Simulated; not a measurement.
**NO+ (triplet): one geometry, many settings at distance N1–O2 = 2.829 Å**

Aim: run NO+ (triplet) at one geometry under a spread of methods and options, and see what each costs and gives.

Method: the settings change from run to run; program: unnamed code, Gaussian basis.

32 further runs of the same task are left out: 3 for a known fault of the program, 27 that didn't finish, 2 set aside as unsound or not needed. Runs told in other sessions of the task aren't counted.

### 1 The geometry

The geometry derives from a PBE0/def2-TZVP stationary point (not a proven minimum). One bond is set to the value named and the two fragments are kept rigid.

2 atoms, charge 1, spin multiplicity 3.

Atoms are counted from 1 here; the program's logs count them from 0.

No contacts short enough for the rule that draws bonds.

### 2 CASSCF(6,8)/6-31G*

in.yaml reads:

```yaml
crystal:
  periodic: [false, false, false]
  atoms:
    - {symbol: N, position_ang: [0.000000, 0.000000, 0.000000]}
    - {symbol: O, position_ang: [0.000000, 0.000000, 2.829000]}
basis:
  gaussian: {orbitals: "6-31G*"}
total_charge: 1
magnetization: {spin_polarized: false, initial_magnetization: 2}
correlation: {active_space: {window: {electrons: 6, orbitals: 8}}}
output: {forces: true}
```

Started as:

```sh
dft run in.yaml --threads 1 --pin off --events-out ev --progress --plain --max-ram 2393MiB
```

The program printed, cut to the lines that bear on the results:

```text
Functional definition: HF
  name "HF"
  cite "Fock, Z. Phys. 61, 126 (1930) doi:10.1007/BF01340294"
  parent pbe
[...]
263 factors; integrals over basis functions are off by at most 2.7e-4 eV
[...]
mean field -3497.80795285 eV, -128.5420713680 hartree, gradient 2.2e-6 eV, S^2 2.000000; 30 other end points of the search recorded, 0 dependent functions left out
reference -3497.80795285 eV, -128.5420713680 hartree; 8, 6 occupied and 22, 24 virtual orbitals, 263 factors
state -3502.95532707 eV, -128.7312338813 hartree
[...]
Total energy: -3502.95532707 eV, -128.7312338813 hartree
Atom 0 at     0.000000     0.000000     0.000000 Å, force     0.000000    -0.000000     0.420427 eV/Å
Atom 1 at     0.000000     0.000000     2.829000 Å, force    -0.000000     0.000000    -0.420427 eV/Å
Dipole moment:    -0.000000     0.000000     1.105515 e Å
```

Wall time 25 s (1 thread of AMD EPYC 7B13, shared host).

From the report: 3,136 determinants; active occupations 1.22, 1.03, 1.03, 0.97, 0.97, 0.78, 0.00, 0.00.

### 3 NEVPT2(4,9)/cc-pVDZ

in.yaml reads:

```yaml
crystal:
  periodic: [false, false, false]
  atoms:
    - {symbol: N, position_ang: [0.000000, 0.000000, 0.000000]}
    - {symbol: O, position_ang: [0.000000, 0.000000, 2.829000]}
basis:
  gaussian: {orbitals: cc-pVDZ}
total_charge: 1
magnetization: {spin_polarized: false, initial_magnetization: 2}
correlation: {method: sc_nevpt2, electrons: outside_noble_gas, active_space: {window: {electrons: 4, orbitals: 9}}}
```

Launched as before.

The program printed, cut to the lines that bear on the results:

```text
Functional definition: HF
  name "HF"
  cite "Fock, Z. Phys. 61, 126 (1930) doi:10.1007/BF01340294"
  parent pbe
[...]
266 factors; integrals over basis functions are off by at most 2.7e-4 eV
[...]
mean field -3498.26513717 eV, -128.5588725817 hartree, gradient 7.7e-7 eV, S^2 2.000000; 29 other end points of the search recorded, 0 dependent functions left out
reference -3498.26513717 eV, -128.5588725817 hartree; 8, 6 occupied and 20, 22 virtual orbitals, 266 factors
state -3501.69814314 eV, -128.6850332241 hartree
state -3501.69814314 eV, -128.6850332241 hartree; corrected -3506.31410066 eV, -128.8546665341 hartree
state -3500.03852586 eV, -128.6240434140 hartree
state -3500.03852586 eV, -128.6240434140 hartree; corrected -3504.28377890 eV, -128.7800535858 hartree
state -3501.69814314 eV, -128.6850332241 hartree; corrected -3506.31410066 eV, -128.8546665341 hartree
state -3501.69301933 eV, -128.6848449276 hartree
state -3501.69301933 eV, -128.6848449276 hartree; corrected -3506.31893805 eV, -128.8548443048 hartree
state -3501.69301933 eV, -128.6848449276 hartree; corrected -3506.31893805 eV, -128.8548443048 hartree
state -3499.69470935 eV, -128.6114083903 hartree
state -3499.69470935 eV, -128.6114083903 hartree; corrected -3503.37286624 eV, -128.7465781628 hartree
state -3501.69301933 eV, -128.6848449276 hartree; corrected -3506.31893805 eV, -128.8548443048 hartree
WARN: 1 active orbitals are nearly empty or full. The corrections depend on them more than the energy does, and are more stable in an active space without them
WARN: the results are in doubt because another end's mean lies 0.005 eV lower, and its corrected mean 0.005 eV higher
Total energy: -3506.31893805 eV, -128.8548443048 hartree
In doubt: another end's mean lies 0.005 eV lower, and its corrected mean 0.005 eV higher
```

Wall time 48 s (1 thread of AMD EPYC 7B13, shared host).

From the report: 680 determinants; active occupations 1.01, 1.01, 0.98, 0.98, 0.00, 0.00, 0.00, 0.00, 0.00. Mind the lines of doubt at the end of the log.

### 4 CCSD/pcseg-2

in.yaml reads:

```yaml
crystal:
  periodic: [false, false, false]
  atoms:
    - {symbol: N, position_ang: [0.000000, 0.000000, 0.000000]}
    - {symbol: O, position_ang: [0.000000, 0.000000, 2.829000]}
basis:
  gaussian: {orbitals: pcseg-2}
total_charge: 1
magnetization: {spin_polarized: false, initial_magnetization: 2}
hamiltonian: {xc: {name: PBE0}}
correlation: {method: ccsd, electrons: outside_noble_gas, diis_vectors: 12}
```

Same command.

The program printed, cut to the lines that bear on the results:

```text
Functional definition: PBE0
  name "PBE0"
  cite "Adamo & Barone, J. Chem. Phys. 110, 6158 (1999) doi:10.1063/1.478522"
  cite "Perdew, Burke & Ernzerhof, Phys. Rev. Lett. 77, 3865 (1996) doi:10.1103/PhysRevLett.77.3865"
  parent pbe
[...]
362 factors; integrals over basis functions are off by at most 1.4e-3 eV
[...]
mean field -3508.99901398 eV, -128.9533352789 hartree, gradient 1.0e-6 eV, S^2 2.000000; 10 other end points of the search recorded, 0 dependent functions left out
[...]
unrestricted determinant -3502.50352142 eV, -128.7146303302 hartree, S^2 3.9847
2 core orbitals not correlated: weight in the atoms' cores, before any rotation towards them, 1.000 or more for the frozen orbitals, at most 0.000 for the correlated occupied ones
reference -3497.69886254 eV, -128.5380623729 hartree; 6, 4 occupied and 52, 54 virtual orbitals, 362 factors
second order -7.61165943 eV of doubles, -0.95276444 eV of singles
cycle   1  -7.56743240 eV  change    6.4e-1 eV  update   2.9e-1
[...]
cycle  31  -9.03883339 eV  change   -5.1e-6 eV  update   1.6e-6
WARN: these amplitudes may be one of several solutions (largest doubles amplitude 0.29, level shift 1.06 eV)
WARN: in the space of 9 natural orbitals, full CI finds another state of this spin 2.374 eV below this run's state, or below the method's energy where it doesn't find this run's state
Total energy: -3506.73769593 eV, -128.8702333733 hartree
```

Wall time 9.5 s (1 thread of AMD EPYC 7B13, shared host).

From the report: correlation -9.0388 eV; T1 0.053; largest double amplitude 0.29. The orbitals are Kohn-Sham ones, so correlation energy and T1 don't compare with those on Hartree-Fock orbitals. The report flags that the cluster equations may have other roots.

### 5 CASSCF(10,8)/6-31G

in.yaml reads:

```yaml
crystal:
  periodic: [false, false, false]
  atoms:
    - {symbol: N, position_ang: [0.000000, 0.000000, 0.000000]}
    - {symbol: O, position_ang: [0.000000, 0.000000, 2.829000]}
basis:
  gaussian: {orbitals: 6-31G}
total_charge: 1
magnetization: {spin_polarized: false, initial_magnetization: 2}
correlation: {active_space: {window: {electrons: 10, orbitals: 8}}}
scf: {lower_state_search: off}
```

The command is unchanged.

The program printed:

```text
Functional definition: HF
  name "HF"
  cite "Fock, Z. Phys. 61, 126 (1930) doi:10.1007/BF01340294"
  parent pbe
  exchange = exact_x
  correlation = 0
these checks for a lower state are left out or cut short: stability, starts, cluster_reference, orbital_swaps, neighbouring_geometries, increment
209 factors; integrals over basis functions are off by at most 3.0e-4 eV
mean field evaluation 1: about -3472.0771 eV, gradient 5.7e1 eV
mean field evaluation 2: about -3472.0874 eV, gradient 5.7e1 eV
mean field evaluation 4: about -3489.0372 eV, gradient 4.1e1 eV
mean field evaluation 8: about -3468.1687 eV, gradient 6.9e1 eV
mean field evaluation 16: about -3497.1445 eV, gradient 4.3e0 eV
mean field -3497.39502454 eV, -128.5268965325 hartree, gradient 1.5e-6 eV, S^2 2.000000; 0 other end points of the search recorded, 0 dependent functions left out
reference -3497.39502454 eV, -128.5268965325 hartree; 8, 6 occupied and 10, 12 virtual orbitals, 209 factors
state -3502.78492330 eV, -128.7249716582 hartree
Total energy: -3502.78492330 eV, -128.7249716582 hartree
Checks for a lower state left out: stability, starts, cluster_reference, orbital_swaps, neighbouring_geometries, increment
```

It took 0.94 s on 1 thread of AMD EPYC 7B13, shared host.

From the report: 3,136 determinants; active occupations 2.00, 2.00, 1.21, 1.03, 1.03, 0.97, 0.97, 0.79.

### 6 MRCISD+Q(6,4)/6-31G

Changes to in.yaml since step 5:

```diff
@@ -9,3 +9,4 @@
 magnetization: {spin_polarized: false, initial_magnetization: 2}
-correlation: {active_space: {window: {electrons: 10, orbitals: 8}}}
-scf: {lower_state_search: off}
+correlation: {method: fic_mrcisd_q, electrons: outside_noble_gas, active_space: {window: {electrons: 6, orbitals: 4}}}
+accuracy: high
+scf: {lower_state_search: light}
```

The command is unchanged.

The program printed, cut to the lines that bear on the results:

```text
Functional definition: HF
  name "HF"
  cite "Fock, Z. Phys. 61, 126 (1930) doi:10.1007/BF01340294"
  parent pbe
[...]
337 factors; integrals over basis functions are off by at most 2.1e-9 eV
[...]
mean field -3497.74341001 eV, -128.5396994623 hartree, gradient 1.7e-8 eV, S^2 2.000000; 26 other end points of the search recorded, 0 dependent functions left out
reference -3497.74341001 eV, -128.5396994623 hartree; 8, 6 occupied and 10, 12 virtual orbitals, 337 factors
state -3497.74341001 eV, -128.5396994623 hartree
contracted CI cycle   1: correlation 0.00000000 eV, 0.0000000000 hartree, residual 1.50e1 eV
contracted CI cycle   2: correlation -3.20235370 eV, -0.1176843279 hartree, residual 2.98e0 eV
contracted CI cycle   3: correlation -3.40305475 eV, -0.1250599554 hartree, residual 1.53e0 eV
contracted CI cycle   4: correlation -3.46669589 eV, -0.1273987242 hartree, residual 1.07e0 eV
contracted CI cycle   5: correlation -3.51881011 eV, -0.1293138863 hartree, residual 7.98e-1 eV
[...]
contracted CI cycle  39: correlation -3.42600173 eV, -0.1259032414 hartree, residual 1.12e-6 eV
contracted CI cycle  40: correlation -3.42600173 eV, -0.1259032414 hartree, residual 9.01e-7 eV
contracted CI cycle  41: correlation -3.42600173 eV, -0.1259032414 hartree, residual 8.62e-7 eV
contracted CI cycle  42: correlation -3.42600173 eV, -0.1259032414 hartree, residual 8.23e-7 eV
contracted CI cycle  43: correlation -3.42600173 eV, -0.1259032414 hartree, residual 5.16e-7 eV
contracted CI cycle  44: correlation -3.42600173 eV, -0.1259032414 hartree, residual 2.77e-7 eV
state -3497.61361074 eV, -128.5349294269 hartree; corrected -3501.46501125 eV, -128.6764657853 hartree
state -3495.34041943 eV, -128.4513911874 hartree; corrected -3506.73719248 eV, -128.8702148720 hartree
WARN: 2 active orbitals are nearly empty or full. The corrections depend on them more than the energy does, and are more stable in an active space without them
WARN: the results are in doubt because another end's mean lies 2.403 eV lower, and its corrected mean 4.908 eV higher
Total energy: -3506.73719248 eV, -128.8702148720 hartree
In doubt: another end's mean lies 2.403 eV lower, and its corrected mean 4.908 eV higher
```

Wall time 3.4 s (1 thread of AMD EPYC 7B13, shared host).

From the report: 8 determinants; active occupations 2.00, 2.00, 1.00, 1.00. Mind the lines of doubt at the end of the log.

### 7 CISDT/6-31G

in.yaml reads:

```yaml
crystal:
  periodic: [false, false, false]
  atoms:
    - {symbol: N, position_ang: [0.000000, 0.000000, 0.000000]}
    - {symbol: O, position_ang: [0.000000, 0.000000, 2.829000]}
basis:
  gaussian: {orbitals: 6-31G}
total_charge: 1
magnetization: {spin_polarized: false, initial_magnetization: 2}
correlation: {active_space: {ras: {orbitals: [6, 2, 10], electrons: 14, max_holes: 3, max_particles: 3}, fixed_orbitals: true}}
```

Same command.

The program printed, cut to the lines that bear on the results:

```text
Functional definition: HF
  name "HF"
  cite "Fock, Z. Phys. 61, 126 (1930) doi:10.1007/BF01340294"
  parent pbe
[...]
209 factors; integrals over basis functions are off by at most 3.0e-4 eV
[...]
mean field -3497.74339350 eV, -128.5396988554 hartree, gradient 4.5e-6 eV, S^2 2.000000; 30 other end points of the search recorded, 0 dependent functions left out
reference -3497.74339350 eV, -128.5396988554 hartree; 8, 6 occupied and 10, 12 virtual orbitals, 209 factors
state -3504.40313846 eV, -128.7844399685 hartree
Total energy: -3504.40313846 eV, -128.7844399685 hartree
```

Wall time 11 s (1 thread of AMD EPYC 7B13, shared host).

From the report: 163,478 determinants.

### 8 The runs in one table

Where basis and cores are those of an earlier FCI/6-31G run (-3504.9069 eV), and the records show the same count of frozen orbitals and kind of state, the miss against it is given; a blank cell means that this couldn't be shown. † marks a result that the program doubts.

```tsv
level	correlated	functions	energy (eV)	from FCI (meV)	time
CASSCF(6,8)/6-31G*		30	-3502.9553		25 s
NEVPT2(4,9)/cc-pVDZ †	outside noble gas	28	-3506.3189		48 s
CCSD/pcseg-2 (on PBE0 orbitals) †	outside noble gas	60	-3506.7377		9.5 s
CASSCF(10,8)/6-31G		18	-3502.7849	2122.0	0.94 s
MRCISD+Q(6,4)/6-31G †	outside noble gas	18	-3506.7372	-1830.3	3.4 s
CISDT/6-31G	all	18	-3504.4031		11 s
```

### 9 What came out

| quantity | value |
| --- | --- |
| runs | 6 |
| quickest | CASSCF(10,8)/6-31G, 0.94 s |
| slowest | NEVPT2(4,9)/cc-pVDZ †, 48 s |

What this shows: Total energies in different bases, with other cores or another treatment of relativity can't be set against each other. NEVPT2(4,9)/cc-pVDZ † took 51 times as long as CASSCF(10,8)/6-31G; the jobs differ in more than the method. Hartree-Fock, CASSCF and CASCI lack dynamic correlation by design.
